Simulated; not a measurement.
With DFT-PBE with PAW potentials, Si2N2O in the orthorhombic phase (Cmc2_1; Si on 8b, N on 8b, O on 4a) relaxes to a = 8.963 Å, b = 5.548 Å, c = 4.896 Å. Si has 4 nearest neighbours from 1.64 Å (tetrahedral); N has 3 nearest neighbours from 1.73 Å (trigonal planar); O has 2 nearest neighbours from 1.64 Å (bent). Its formation energy from the elements is -1.60 eV/atom, with no fitted shifts.

The Kohn–Sham gap is 4.91 eV (direct). The valence maximum lies at Γ and the conduction minimum at Γ.

Measured, for comparison: gap (eV) 5.40 [optical gap; temperature not stated; as given in arXiv:2009.06932] against 4.91; ΔH_f (eV/atom) -1.96 [room temperature; 298 K; as given in McBride, Gordon, Reno, NASA TM-4513 (1993)] against -1.60. The calculation is for a static lattice.

The first step of the workflow began from a Materials Project structure, measured or hypothetical; the Crystallography Open Database files this formula in space group No. 36, but the cells were not matched. Its standing as an ambient phase is unchecked. The PBE relaxation kept the symmetry of its start; whether a distortion lowers the energy is not shown. The references are the lowest solids computed at this level, not always the standard phases (solids in place of the gases).

Potentials: the earlier of the program's two PAW sets.
